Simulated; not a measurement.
System: chalcopyrite AgAlSe2. Method: HSE06 (plane waves, PAW).

Numerical settings: plane-wave cutoff 460 eV, 6×6×6 k mesh, Fermi–Dirac smearing 0.01 eV, no spin polarisation, scalar-relativistic PAW data made under PBE.

Computed at the level's own relaxed cell.

Task: What does this level give for the band gap, lattice constant a and c axis length?

Result: 
- band gap: 2.30 eV (on the SCF k mesh)
- lattice constant a: 6.009 Å
- c axis length: 10.993 Å

Measured, for comparison: band gap 2.55 eV (temperature not stated, not corrected to a static lattice, direct or pseudo-direct at Γ; as tabulated in Ghosh et al. (2024), arXiv:2401.16805).

Spin–orbit coupling is not included.

The program is a code for electronic structure.
